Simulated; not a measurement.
# AlNH (quartet): one geometry, many settings at distance Al1–H3 = 2.272 Å, part 2 of 2

Gaussian basis; the settings change from run to run. Earlier steps stand in the parts before.

### Step 7. CASSCF(3,4)/def2-mTZVP

in.yaml reads:

```yaml
crystal:
  periodic: [false, false, false]
  atoms:
    - {symbol: Al, position_ang: [0.000000, -0.118539, 0.609786]}
    - {symbol: N, position_ang: [0.000000, 0.093649, -1.297382]}
    - {symbol: H, position_ang: [0.000000, 1.871777, 1.705517]}
basis:
  gaussian: {orbitals: def2-mTZVP}
magnetization: {spin_polarized: false, initial_magnetization: 3}
correlation: {active_space: {window: {electrons: 3, orbitals: 4}, states: [{multiplicity: 4, weights: [0.5, 1]}], root: 0}}
output: {forces: true}
```

Command:

```bash
$ dft run in.yaml --threads 1 --pin off --events-out ev --progress --plain --max-ram 2393MiB
```

Output:

```text
Functional definition: HF
  name "HF"
  cite "Fock, Z. Phys. 61, 126 (1930) doi:10.1007/BF01340294"
  parent pbe
  exchange = exact_x
  correlation = 0
677 factors; integrals over basis functions are off by at most 1.7e-7 eV
mean field evaluation 1: about -8074.0542 eV, gradient 1.5e1 eV
mean field evaluation 2: about -8074.0817 eV, gradient 1.5e1 eV
mean field evaluation 4: about -8075.9849 eV, gradient 3.5e0 eV
mean field evaluation 8: about -8076.3278 eV, gradient 1.4e0 eV
mean field evaluation 16: about -8076.6012 eV, gradient 1.9e-2 eV
mean field evaluation 32: about -8075.5575 eV, gradient 4.2e-2 eV
mean field evaluation 64: about -8074.1456 eV, gradient 7.8e0 eV
mean field evaluation 96: about -8076.3990 eV, gradient 5.3e-1 eV
mean field evaluation 128: about -8076.3784 eV, gradient 2.2e-1 eV
mean field evaluation 160: about -8067.2056 eV, gradient 3.1e1 eV
mean field evaluation 192: about -8076.5485 eV, gradient 6.8e-1 eV
mean field -8076.60121142 eV, -296.8096200028 hartree, gradient 3.6e-6 eV, S^2 3.750000; 12 other end points of the search recorded, 0 dependent functions left out
reference -8076.60121142 eV, -296.8096200028 hartree; 12, 9 occupied and 32, 35 virtual orbitals, 677 factors
state -8076.55118793 eV, -296.8077816733 hartree
state -8073.59127456 eV, -296.6990068634 hartree
the calculation of the forces begins
Total energy: -8076.55118793 eV, -296.8077816733 hartree
Atom 0 at     0.000000    -0.118539     0.609786 Å, force     0.000000     2.422474     0.831967 eV/Å
Atom 1 at     0.000000     0.093649    -1.297382 Å, force    -0.000000    -0.079803     0.426776 eV/Å
Atom 2 at     0.000000     1.871777     1.705517 Å, force    -0.000000    -2.342671    -1.258743 eV/Å
Dipole moment:     0.000000    -0.586368     0.219671 e Å
```

Wall time 1.3 s (1 thread of Intel Xeon 6975P-C, shared host).

From the report: 4 determinants; active occupations (of the averaged states) 1.00, 1.00, 0.67, 0.33.

### Step 8. CCSD(T) on UHF/6-31G

in.yaml reads:

```yaml
crystal:
  periodic: [false, false, false]
  atoms:
    - {symbol: Al, position_ang: [0.000000, -0.118539, 0.609786]}
    - {symbol: N, position_ang: [0.000000, 0.093649, -1.297382]}
    - {symbol: H, position_ang: [0.000000, 1.871777, 1.705517]}
basis:
  gaussian: {orbitals: 6-31G}
magnetization: {spin_polarized: true, initial_magnetization: 3}
correlation: {method: ccsd_t, electrons: all, diis_vectors: 2}
```

The command is unchanged.

Output:

```text
Functional definition: HF
  name "HF"
  cite "Fock, Z. Phys. 61, 126 (1930) doi:10.1007/BF01340294"
  parent pbe
  exchange = exact_x
  correlation = 0
302 factors; integrals over basis functions are off by at most 1.4e-4 eV
mean field evaluation 1: about -8074.1562 eV, gradient 7.9e0 eV
mean field evaluation 2: about -8074.1860 eV, gradient 7.9e0 eV
mean field evaluation 4: about -8075.2341 eV, gradient 1.9e0 eV
mean field evaluation 8: about -8075.3732 eV, gradient 4.1e-1 eV
mean field evaluation 16: about -8075.3970 eV, gradient 6.9e-6 eV
mean field evaluation 32: about -8075.3969 eV, gradient 1.3e-2 eV
mean field evaluation 64: about -8074.5889 eV, gradient 5.7e-1 eV
mean field evaluation 96: about -8067.7729 eV, gradient 1.8e1 eV
mean field evaluation 128: about -8072.1998 eV, gradient 2.6e0 eV
mean field evaluation 160: about -8072.1742 eV, gradient 2.7e0 eV
mean field evaluation 192: about -8072.7112 eV, gradient 7.2e-1 eV
mean field evaluation 224: about -8073.5404 eV, gradient 3.9e0 eV
mean field evaluation 256: about -8074.3061 eV, gradient 6.1e-1 eV
mean field evaluation 288: about -8072.0630 eV, gradient 8.8e-3 eV
mean field evaluation 320: about -8070.9955 eV, gradient 4.1e-3 eV
mean field evaluation 352: about -8074.2945 eV, gradient 2.3e0 eV
mean field evaluation 384: about -8072.3261 eV, gradient 2.0e0 eV
mean field evaluation 416: about -8070.7406 eV, gradient 1.6e-1 eV
mean field -8075.39696494 eV, -296.7653647609 hartree, gradient 6.9e-6 eV, S^2 3.910105; 12 other end points of the search recorded, 0 dependent functions left out
determinant -8075.39696494 eV, -296.7653647609 hartree, with singles and doubles -8078.36867175 eV, -296.8745729717 hartree
determinant -8074.51448789 eV, -296.7329343274 hartree, with singles and doubles -8077.67688258 eV, -296.8491501889 hartree
determinant -8074.35854649 eV, -296.7272035866 hartree, with singles and doubles -8077.54961427 eV, -296.8444731648 hartree
determinant -8072.06295787 eV, -296.6428422611 hartree, with singles and doubles -8076.06117774 eV, -296.7897741311 hartree
reference -8075.39696494 eV, -296.7653647609 hartree; 12, 9 occupied and 12, 15 virtual orbitals, 302 factors
second order -2.21616416 eV of doubles, -0.00000000 eV of singles
cycle   1  -2.97314360 eV  change   -1.4e-3 eV  update   5.0e-3
cycle   2  -2.97700005 eV  change   -3.9e-3 eV  update   4.3e-3
cycle   3  -2.97929593 eV  change   -2.3e-3 eV  update   2.8e-3
cycle   4  -2.98000063 eV  change   -7.0e-4 eV  update   1.9e-3
cycle   5  -2.98125927 eV  change   -1.3e-3 eV  update   1.5e-3
cycle   6  -2.98233167 eV  change   -1.1e-3 eV  update   1.2e-3
cycle   7  -2.98288348 eV  change   -5.5e-4 eV  update   9.1e-4
cycle   8  -2.98301093 eV  change   -1.3e-4 eV  update   7.3e-4
cycle   9  -2.98289316 eV  change    1.2e-4 eV  update   5.3e-4
cycle  10  -2.98247411 eV  change    4.2e-4 eV  update   3.9e-4
cycle  11  -2.98219153 eV  change    2.8e-4 eV  update   3.0e-4
cycle  12  -2.98200117 eV  change    1.9e-4 eV  update   2.3e-4
cycle  13  -2.98192500 eV  change    7.6e-5 eV  update   2.0e-4
cycle  14  -2.98183754 eV  change    8.7e-5 eV  update   1.8e-4
cycle  15  -2.98177966 eV  change    5.8e-5 eV  update   1.6e-4
cycle  16  -2.98173307 eV  change    4.7e-5 eV  update   1.4e-4
cycle  17  -2.98169691 eV  change    3.6e-5 eV  update   1.2e-4
cycle  18  -2.98165745 eV  change    3.9e-5 eV  update   9.7e-5
cycle  19  -2.98165742 eV  change    2.6e-8 eV  update   7.6e-5
cycle  20  -2.98165389 eV  change    3.5e-6 eV  update   5.7e-5
cycle  21  -2.98167059 eV  change   -1.7e-5 eV  update   3.8e-5
cycle  22  -2.98167638 eV  change   -5.8e-6 eV  update   3.0e-5
cycle  23  -2.98168772 eV  change   -1.1e-5 eV  update   2.6e-5
cycle  24  -2.98170123 eV  change   -1.4e-5 eV  update   2.2e-5
cycle  25  -2.98171090 eV  change   -9.7e-6 eV  update   1.7e-5
cycle  26  -2.98171608 eV  change   -5.2e-6 eV  update   1.5e-5
perturbative correction -0.07069136 eV, -0.0025978596 hartree
Total energy: -8078.44937239 eV, -296.8775386656 hartree
```

Wall time 1.5 s (1 thread of Intel Xeon 6975P-C, shared host).

From the report: ⟨S²⟩ of the determinant 3.910 (pure quartet: 3.75); correlation -3.0524 eV; T1 0.029; largest double amplitude 0.09.

### Step 9. NEVPT4(SD)(9,6)/6-31G

Changes to in.yaml since step 8:

```diff
@@ -8,3 +8,4 @@
   gaussian: {orbitals: 6-31G}
-magnetization: {spin_polarized: true, initial_magnetization: 3}
-correlation: {method: ccsd_t, electrons: all, diis_vectors: 2}
+magnetization: {spin_polarized: false, initial_magnetization: 3}
+correlation: {method: fic_nevpt4_sd, electrons: valence, active_space: {window: {electrons: 9, orbitals: 6}}}
+scf: {lower_state_search: light}
```

Same command.

Output:

```text
Functional definition: HF
  name "HF"
  cite "Fock, Z. Phys. 61, 126 (1930) doi:10.1007/BF01340294"
  parent pbe
  exchange = exact_x
  correlation = 0
302 factors; integrals over basis functions are off by at most 1.4e-4 eV
mean field evaluation 1: about -8072.9621 eV, gradient 1.2e1 eV
mean field evaluation 2: about -8072.9870 eV, gradient 1.2e1 eV
mean field evaluation 4: about -8074.5544 eV, gradient 2.9e0 eV
mean field evaluation 8: about -8074.7902 eV, gradient 1.2e0 eV
mean field evaluation 16: about -8074.9812 eV, gradient 1.3e-2 eV
mean field evaluation 32: about -8074.0531 eV, gradient 9.6e-2 eV
mean field evaluation 64: about -8073.7425 eV, gradient 1.0e0 eV
mean field evaluation 96: about -8070.0140 eV, gradient 1.7e1 eV
mean field evaluation 128: about -8074.0526 eV, gradient 2.6e-2 eV
mean field evaluation 160: about -8074.7439 eV, gradient 1.6e0 eV
mean field -8074.98124849 eV, -296.7500874632 hartree, gradient 3.4e-6 eV, S^2 3.750000; 12 other end points of the search recorded, 0 dependent functions left out
reference -8074.98124849 eV, -296.7500874632 hartree; 12, 9 occupied and 12, 15 virtual orbitals, 302 factors
state -8074.98422275 eV, -296.7501967653 hartree
state -8074.98422275 eV, -296.7501967653 hartree; corrected -8077.96662904 eV, -296.8597981746 hartree
Total energy: -8077.96662904 eV, -296.8597981746 hartree
```

It took 0.6 s on 1 thread of Intel Xeon 6975P-C, shared host.

From the report: 10 determinants; active occupations 2.00, 2.00, 2.00, 1.00, 1.00, 1.00.

### Step 10. BCCD(T) on ROHF/STO-3G

in.yaml reads:

```yaml
crystal:
  periodic: [false, false, false]
  atoms:
    - {symbol: Al, position_ang: [0.000000, -0.118539, 0.609786]}
    - {symbol: N, position_ang: [0.000000, 0.093649, -1.297382]}
    - {symbol: H, position_ang: [0.000000, 1.871777, 1.705517]}
basis:
  gaussian: {orbitals: STO-3G}
magnetization: {spin_polarized: false, initial_magnetization: 3}
correlation: {method: bccd_t, electrons: all}
output: {forces: true}
```

Launched as before.

Output:

```text
Functional definition: HF
  name "HF"
  cite "Fock, Z. Phys. 61, 126 (1930) doi:10.1007/BF01340294"
  parent pbe
  exchange = exact_x
  correlation = 0
168 factors; integrals over basis functions are off by at most 6.5e-5 eV
mean field evaluation 1: about -7974.6906 eV, gradient 1.2e1 eV
mean field evaluation 2: about -7974.7097 eV, gradient 1.2e1 eV
mean field evaluation 4: about -7976.3362 eV, gradient 1.5e0 eV
mean field evaluation 8: about -7976.3478 eV, gradient 7.9e-1 eV
mean field evaluation 16: about -7976.7113 eV, gradient 1.1e-6 eV
mean field evaluation 32: about -7975.5267 eV, gradient 4.2e0 eV
mean field evaluation 64: about -7976.3746 eV, gradient 7.0e-1 eV
mean field evaluation 96: about -7976.1823 eV, gradient 9.9e-1 eV
mean field evaluation 128: about -7976.2901 eV, gradient 5.1e-1 eV
mean field evaluation 160: about -7976.7099 eV, gradient 3.1e-1 eV
mean field evaluation 192: about -7975.2862 eV, gradient 2.2e-2 eV
mean field evaluation 224: about -7975.2194 eV, gradient 1.6e0 eV
mean field evaluation 256: about -7965.7310 eV, gradient 1.8e0 eV
mean field evaluation 288: about -7976.7113 eV, gradient 1.1e-2 eV
mean field evaluation 320: about -7973.6128 eV, gradient 6.1e0 eV
mean field -7976.71126023 eV, -293.1387320045 hartree, gradient 1.6e-6 eV, S^2 3.750000; 10 other end points of the search recorded, 0 dependent functions left out
mean field evaluation 352: about -7975.5256 eV, gradient 2.2e-4 eV
determinant -7976.71126023 eV, -293.1387320045 hartree, with singles and doubles -7978.76298690 eV, -293.2141315687 hartree
determinant -7975.29533894 eV, -293.0866978567 hartree, with singles and doubles -7977.27778640 eV, -293.1595514572 hartree
determinant -7975.28624793 eV, -293.0863637682 hartree, with singles and doubles -7977.28595768 eV, -293.1598517462 hartree
reference -7976.71126023 eV, -293.1387320045 hartree; 12, 9 occupied and 3, 6 virtual orbitals, 168 factors
second order -1.06388542 eV of doubles, -0.11124610 eV of singles
cycle   1  -2.14154308 eV  change   -9.0e-2 eV  update   4.5e-2
cycle   2  -2.09341919 eV  change    4.8e-2 eV  update   1.9e-2
cycle   3  -2.06889796 eV  change    2.5e-2 eV  update   1.1e-2
cycle   4  -2.06076033 eV  change    8.1e-3 eV  update   6.7e-3
cycle   5  -2.05999940 eV  change    7.6e-4 eV  update   4.9e-3
cycle   6  -2.06080541 eV  change   -8.1e-4 eV  update   2.8e-3
cycle   7  -2.06167481 eV  change   -8.7e-4 eV  update   1.8e-3
cycle   8  -2.06282532 eV  change   -1.2e-3 eV  update   1.0e-3
cycle   9  -2.06344023 eV  change   -6.1e-4 eV  update   5.2e-4
cycle  10  -2.06353111 eV  change   -9.1e-5 eV  update   3.3e-4
cycle  11  -2.06336779 eV  change    1.6e-4 eV  update   2.3e-4
cycle  12  -2.06318555 eV  change    1.8e-4 eV  update   1.3e-4
cycle  13  -2.06306398 eV  change    1.2e-4 eV  update   6.2e-5
cycle  14  -2.06300427 eV  change    6.0e-5 eV  update   3.3e-5
cycle  15  -2.06298036 eV  change    2.4e-5 eV  update   1.8e-5
cycle  16  -2.06298511 eV  change   -4.7e-6 eV  update   8.0e-6
cycle  17  -2.06299206 eV  change   -6.9e-6 eV  update   3.2e-6
cycle  18  -2.06299517 eV  change   -3.1e-6 eV  update   1.5e-6
cycle  19  -2.06299512 eV  change    5.3e-8 eV  update   5.6e-7
perturbative correction -0.05901089 eV, -0.0021686102 hartree
the calculation of the forces begins
Total energy: -7978.83326624 eV, -293.2167142870 hartree
Atom 0 at     0.000000    -0.118539     0.609786 Å, force     0.000000     2.340916     1.685067 eV/Å
Atom 1 at     0.000000     0.093649    -1.297382 Å, force     0.000000     0.025245    -0.400981 eV/Å
Atom 2 at     0.000000     1.871777     1.705517 Å, force     0.000000    -2.366160    -1.284086 eV/Å
Dipole moment:    -0.000000    -0.393533     0.270850 e Å
```

Run time: 0.84 s. Hardware: 1 thread of Intel Xeon 6975P-C, shared host.

From the report: correlation -2.1220 eV; largest double amplitude 0.11.

### Step 11. The runs in one table

```csv
level,correlated,functions,energy (eV),time
"CASSCF(11,7)/6-31G (excited root 1 of an average)",,24,-8073.6836,1.1 s
"MRCISD+Q(relaxed)(9,6)/6-31G (mean of several states)",outside noble gas,24,-8078.0037,1.5 s
"CASCI(3,4)/STO-3G (excited root 2 of an average)",,15,-7964.9148,0.18 s
BCCD on UHF/6-31G*,outside noble gas,36,-8080.7156,1.7 s
"MRCISD+Q(relaxed)(3,5)/6-31G (lowest root of an average)",outside noble gas,24,-8078.3466,1.4 s
"CASSCF(3,4)/def2-mTZVP (lowest root of an average)",,44,-8076.5512,1.3 s
CCSD(T) on UHF/6-31G,all,24,-8078.4494,1.5 s
"NEVPT4(SD)(9,6)/6-31G",valence,24,-8077.9666,0.6 s
BCCD(T) on ROHF/STO-3G,all,15,-7978.8333,0.84 s
```

### Step 12. Summary of results

This closing draws on all 2 parts.

| quantity | value |
| --- | --- |
| runs | 9 |
| quickest | CASCI(3,4)/STO-3G (excited root 2 of an average), 0.18 s |
| slowest | BCCD on UHF/6-31G*, 1.7 s |

In words: Total energies in different bases, with other cores or another treatment of relativity can't be set against each other. BCCD on UHF/6-31G* took 9 times as long as CASCI(3,4)/STO-3G (excited root 2 of an average); the jobs differ in more than the method.
